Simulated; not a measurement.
**B2H (quartet): correlated methods under varied settings at distance B1–H3 = 1.416 Å**

Aim: run B2H (quartet) at one geometry under a spread of methods and options, and see what each costs and gives.

Method: the settings change from run to run; program: unnamed code, Gaussian basis.

24 further runs of the same task are left out: 2 for a known fault of the program, 17 that didn't finish, 5 set aside as unsound or not needed.

**1. The system**

The geometry derives from a PBE0/def2-TZVP stationary point (not a proven minimum). One bond is set to the value named and the two fragments are kept rigid.

3 atoms, charge 0, spin multiplicity 4.

Atoms are counted from 1 here; the program's logs count them from 0.

Bond lengths: B1–B2 1.520 Å, B1–H3 1.416 Å. Angles: B2–B1–H3 180.0°.

As a file:

```xyz
3
charge 0, multiplicity 4
B     0.0000    0.0000    0.0348
B     0.0000    0.0000   -1.4856
H     0.0000    0.0000    1.4508
```

**2. CCSD(T)/STO-3G**

Contents of in.yaml:

```yaml
crystal:
  periodic: [false, false, false]
  atoms:
    - {symbol: B, position_ang: [0.000000, 0.000000, 0.034809]}
    - {symbol: B, position_ang: [0.000000, 0.000000, -1.485618]}
    - {symbol: H, position_ang: [0.000000, 0.000000, 1.450809]}
basis:
  gaussian: {orbitals: STO-3G}
magnetization: {spin_polarized: false, initial_magnetization: 3}
hamiltonian: {xc: {name: B3LYP}}
correlation: {method: ccsd_t, electrons: outside_noble_gas}
scf: {lower_state_search: off}
```

Run with:

```console
> dft run in.yaml --threads 1 --pin off --events-out ev --progress --plain --max-ram 2393MiB
```

Log, shortened:

```text
Functional definition: B3LYP
  name "B3LYP"
  cite "Stephens, Devlin, Chabalowski & Frisch, J. Phys. Chem. 98, 11623 (1994) doi:10.1021/j100096a001"
  cite "Becke, Phys. Rev. A 38, 3098 (1988) doi:10.1103/PhysRevA.38.3098"
  cite "Lee, Yang & Parr, Phys. Rev. B 37, 785 (1988) doi:10.1103/PhysRevB.37.785"
  cite "Vosko, Wilk & Nusair, Can. J. Phys. 58, 1200 (1980) doi:10.1139/p80-159"
[...]
137 factors; integrals over basis functions are off by at most 2.5e-4 eV
[...]
a density is far from that of the atoms, so the factors are made again for it
144 factors; integrals over basis functions are off by at most 1.4e-5 eV
[...]
mean field -1344.23006578 eV, -49.3995437656 hartree, gradient 2.3e-6 eV, S^2 3.750000; 1 other end points of the search recorded, 0 dependent functions left out
2 core orbitals not correlated: weight in the atoms' cores, before any rotation towards them, 1.000 or more for the frozen orbitals, at most 0.000 for the correlated occupied ones
reference -1335.24986267 eV, -49.0695273884 hartree; 5, 2 occupied and 4, 7 virtual orbitals, 144 factors
second order -1.69991385 eV of doubles, -0.05283312 eV of singles
cycle   1  -2.18038693 eV  change   -4.3e-1 eV  update   5.9e-2
[...]
cycle  10  -2.42576154 eV  change   -5.3e-6 eV  update   2.8e-6
perturbative correction -0.02736373 eV, -0.0010055986 hartree
Total energy: -1337.70298795 eV, -49.1596780794 hartree
Checks for a lower state left out: stability, starts, cluster_reference, orbital_swaps, neighbouring_geometries, increment
```

It took 0.73 s on 1 thread of Intel Xeon at 2.50GHz, shared host.

From the report: correlation -2.4531 eV; T1 0.016; largest double amplitude 0.14. The orbitals are Kohn-Sham ones, so correlation energy and T1 don't compare with those on Hartree-Fock orbitals.

**3. CCSDT on UHF/6-31G**

Contents of in.yaml:

```yaml
crystal:
  periodic: [false, false, false]
  atoms:
    - {symbol: B, position_ang: [0.000000, 0.000000, 0.034809]}
    - {symbol: B, position_ang: [0.000000, 0.000000, -1.485618]}
    - {symbol: H, position_ang: [0.000000, 0.000000, 1.450809]}
basis:
  gaussian: {orbitals: 6-31G}
magnetization: {spin_polarized: true, initial_magnetization: 3}
correlation: {method: ccsdt, electrons: outside_noble_gas}
```

Launched as before.

Log, shortened:

```text
Functional definition: HF
  name "HF"
  cite "Fock, Z. Phys. 61, 126 (1930) doi:10.1007/BF01340294"
  parent pbe
[...]
440 factors; integrals over basis functions are off by at most 8.7e-8 eV
[...]
mean field -1353.96813625 eV, -49.7574112546 hartree, gradient 3.5e-6 eV, S^2 3.761879; 0 other end points of the search recorded, 0 dependent functions left out
2 core orbitals not correlated: weight in the atoms' cores, before any rotation towards them, 1.000 or more for the frozen orbitals, at most 0.000 for the correlated occupied ones
reference -1353.96813625 eV, -49.7574112546 hartree; 5, 2 occupied and 13, 16 virtual orbitals, 440 factors
second order -1.81724725 eV of doubles, -0.00000000 eV of singles
cycle   1  -2.19833537 eV  change   -3.8e-1 eV  update   6.1e-2
[...]
cycle  16  -2.50731534 eV  change    2.9e-7 eV  update   3.8e-7
Total energy: -1356.47545159 eV, -49.8495533938 hartree
```

It took 1.5 s on 1 thread of Intel Xeon at 2.50GHz, shared host.

From the report: ⟨S²⟩ of the determinant 3.762 (pure quartet: 3.75); correlation -2.5073 eV; T1 0.019; largest double amplitude 0.10.

**4. CCSDT(Q)/B on UHF/6-31G**

Changes to in.yaml since step 3:

```diff
@@ -7,4 +7,4 @@
 basis:
-  gaussian: {orbitals: 6-31G}
+  gaussian: {orbitals: 6-31G, point_charges: [{charge: 0.50, position_ang: [3.831, 0.964, 0.694]}]}
 magnetization: {spin_polarized: true, initial_magnetization: 3}
-correlation: {method: ccsdt, electrons: outside_noble_gas}
+correlation: {method: ccsdt_q_b, electrons: all}
```

The command is unchanged.

Log, shortened:

```text
Functional definition: HF
  name "HF"
  cite "Fock, Z. Phys. 61, 126 (1930) doi:10.1007/BF01340294"
  parent pbe
[...]
440 factors; integrals over basis functions are off by at most 8.7e-8 eV
[...]
mean field -1353.97279414 eV, -49.7575824288 hartree, gradient 2.0e-6 eV, S^2 3.762558; 0 other end points of the search recorded, 0 dependent functions left out
reference -1353.97279414 eV, -49.7575824288 hartree; 7, 4 occupied and 13, 16 virtual orbitals, 440 factors
second order -1.87951284 eV of doubles, -0.00000000 eV of singles
cycle   1  -2.26041736 eV  change   -3.8e-1 eV  update   6.1e-2
[...]
cycle  16  -2.56934465 eV  change    2.6e-7 eV  update   3.7e-7
perturbative correction -0.00445561 eV, -0.0001637406 hartree
Total energy: -1356.54659440 eV, -49.8521678438 hartree
```

It took 2.9 s on 1 thread of Intel Xeon at 2.50GHz, shared host.

From the report: ⟨S²⟩ of the determinant 3.763 (pure quartet: 3.75); correlation -2.5738 eV; T1 0.015; largest double amplitude 0.10.

**5. MRCISD+Q(5,6)/6-31G**

Contents of in.yaml:

```yaml
crystal:
  periodic: [false, false, false]
  atoms:
    - {symbol: B, position_ang: [0.000000, 0.000000, 0.034809]}
    - {symbol: B, position_ang: [0.000000, 0.000000, -1.485618]}
    - {symbol: H, position_ang: [0.000000, 0.000000, 1.450809]}
basis:
  gaussian: {orbitals: 6-31G}
magnetization: {spin_polarized: false, initial_magnetization: 3}
correlation: {method: fic_mrcisd_q, electrons: outside_noble_gas, active_space: {window: {electrons: 5, orbitals: 6}, states: [{multiplicity: 4, weights: [0.5, 0.5]}]}}
```

Same command.

Log, shortened:

```text
Functional definition: HF
  name "HF"
  cite "Fock, Z. Phys. 61, 126 (1930) doi:10.1007/BF01340294"
  parent pbe
[...]
440 factors; integrals over basis functions are off by at most 8.7e-8 eV
[...]
mean field -1353.91753254 eV, -49.7555516026 hartree, gradient 1.0e-6 eV, S^2 3.750000; 0 other end points of the search recorded, 0 dependent functions left out
reference -1353.91753254 eV, -49.7555516026 hartree; 7, 4 occupied and 13, 16 virtual orbitals, 440 factors
state -1354.43056082 eV, -49.7744050440 hartree
state -1350.06591574 eV, -49.6140072959 hartree
contracted CI cycle   1: correlation 0.00000000 eV, 0.0000000000 hartree, residual 9.27e0 eV
contracted CI cycle   2: correlation -1.83895553 eV, -0.0675803691 hartree, residual 1.94e0 eV
contracted CI cycle   3: correlation -1.93051115 eV, -0.0709449764 hartree, residual 4.64e-1 eV
[...]
contracted CI cycle   1: correlation 0.00000000 eV, 0.0000000000 hartree, residual 8.50e0 eV
contracted CI cycle   2: correlation -1.65953428 eV, -0.0609867598 hartree, residual 1.54e0 eV
contracted CI cycle   3: correlation -1.72312977 eV, -0.0633238510 hartree, residual 3.51e-1 eV
contracted CI cycle   4: correlation -1.72647450 eV, -0.0634467677 hartree, residual 9.92e-2 eV
contracted CI cycle   5: correlation -1.72675742 eV, -0.0634571647 hartree, residual 3.30e-2 eV
contracted CI cycle   6: correlation -1.72679015 eV, -0.0634583676 hartree, residual 1.28e-2 eV
contracted CI cycle   7: correlation -1.72679558 eV, -0.0634585673 hartree, residual 5.36e-3 eV
contracted CI cycle   8: correlation -1.72679644 eV, -0.0634585986 hartree, residual 2.08e-3 eV
contracted CI cycle   9: correlation -1.72679655 eV, -0.0634586028 hartree, residual 6.15e-4 eV
state -1350.06591574 eV, -49.6140072959 hartree; corrected -1351.88496838 eV, -49.6808562475 hartree
Total energy: -1354.17781416 eV, -49.7651167758 hartree
```

Wall time 2.9 s (1 thread of Intel Xeon at 2.50GHz, shared host).

From the report: 24 determinants; active occupations (of the averaged states) 1.98, 1.00, 0.74, 0.74, 0.27, 0.27.

**6. MRCISD+Q(relaxed)(3,8)/6-31G**

Contents of in.yaml:

```yaml
crystal:
  periodic: [false, false, false]
  atoms:
    - {symbol: B, position_ang: [0.000000, 0.000000, 0.034809]}
    - {symbol: B, position_ang: [0.000000, 0.000000, -1.485618]}
    - {symbol: H, position_ang: [0.000000, 0.000000, 1.450809]}
basis:
  gaussian: {orbitals: 6-31G}
magnetization: {spin_polarized: false, initial_magnetization: 3}
correlation: {method: fic_mrcisd_q_relaxed, electrons: outside_noble_gas, active_space: {window: {electrons: 3, orbitals: 8}, states: [{multiplicity: 4, weights: [1, 1]}]}}
```

Same command.

Log, shortened:

```text
Functional definition: HF
  name "HF"
  cite "Fock, Z. Phys. 61, 126 (1930) doi:10.1007/BF01340294"
  parent pbe
[...]
440 factors; integrals over basis functions are off by at most 8.7e-8 eV
[...]
mean field -1353.91753254 eV, -49.7555516026 hartree, gradient 1.0e-6 eV, S^2 3.750000; 0 other end points of the search recorded, 0 dependent functions left out
reference -1353.91753254 eV, -49.7555516026 hartree; 7, 4 occupied and 13, 16 virtual orbitals, 440 factors
state -1354.33895325 eV, -49.7710385280 hartree
state -1349.90452845 eV, -49.6080764224 hartree
contracted CI cycle   1: correlation 0.00000000 eV, 0.0000000000 hartree, residual 9.21e0 eV
contracted CI cycle   2: correlation -1.88398246 eV, -0.0692350786 hartree, residual 2.06e0 eV
contracted CI cycle   3: correlation -1.99641319 eV, -0.0733668314 hartree, residual 8.90e-1 eV
[...]
contracted CI cycle   1: correlation 0.00000000 eV, 0.0000000000 hartree, residual 8.71e0 eV
contracted CI cycle   2: correlation -1.76948075 eV, -0.0650272181 hartree, residual 1.77e0 eV
contracted CI cycle   3: correlation -1.86321611 eV, -0.0684719291 hartree, residual 4.68e-1 eV
contracted CI cycle   4: correlation -1.86934296 eV, -0.0686970868 hartree, residual 1.37e-1 eV
contracted CI cycle   5: correlation -1.86999097 eV, -0.0687209005 hartree, residual 5.00e-2 eV
contracted CI cycle   6: correlation -1.87007559 eV, -0.0687240103 hartree, residual 1.78e-2 eV
contracted CI cycle   7: correlation -1.87008671 eV, -0.0687244192 hartree, residual 6.65e-3 eV
contracted CI cycle   8: correlation -1.87008814 eV, -0.0687244717 hartree, residual 2.25e-3 eV
contracted CI cycle   9: correlation -1.87008829 eV, -0.0687244772 hartree, residual 7.00e-4 eV
state -1349.90452845 eV, -49.6080764224 hartree; corrected -1351.88794221 eV, -49.6809655336 hartree
Total energy: -1354.18850779 eV, -49.7655097593 hartree
```

Run time: 7.5 s. Hardware: 1 thread of Intel Xeon at 2.50GHz, shared host.

From the report: 18 determinants; active occupations (of the averaged states) 1.00, 0.74, 0.74, 0.26, 0.26, 0.00, 0.00, 0.00.

**7. The runs in one table**

Where basis and cores are those of an earlier FCI/6-31G run (-1356.4809 eV), and the state is the same kind, the miss against it is given.

| level | correlated | functions | energy (eV) | from FCI (meV) | time |
| --- | --- | --- | --- | --- | --- |
| CCSD(T)/STO-3G (on B3LYP orbitals) | outside noble gas | 11 | -1337.7030 |  | 0.73 s |
| CCSDT on UHF/6-31G | outside noble gas | 20 | -1356.4755 | 5.4 | 1.5 s |
| CCSDT(Q)/B on UHF/6-31G (beside a point charge) | all | 20 | -1356.5466 |  | 2.9 s |
| MRCISD+Q(5,6)/6-31G (mean of several states) | outside noble gas | 20 | -1354.1778 |  | 2.9 s |
| MRCISD+Q(relaxed)(3,8)/6-31G (mean of several states) | outside noble gas | 20 | -1354.1885 |  | 7.5 s |

**8. Summary of results**

```
quantity                                                         value
    runs                                                             5
quickest                    CCSD(T)/STO-3G (on B3LYP orbitals), 0.73 s
 slowest  MRCISD+Q(relaxed)(3,8)/6-31G (mean of several states), 7.5 s
```

Total energies in different bases, with other cores or another treatment of relativity can't be set against each other. MRCISD+Q(relaxed)(3,8)/6-31G (mean of several states) took 10 times as long as CCSD(T)/STO-3G (on B3LYP orbitals); the jobs differ in more than the method.
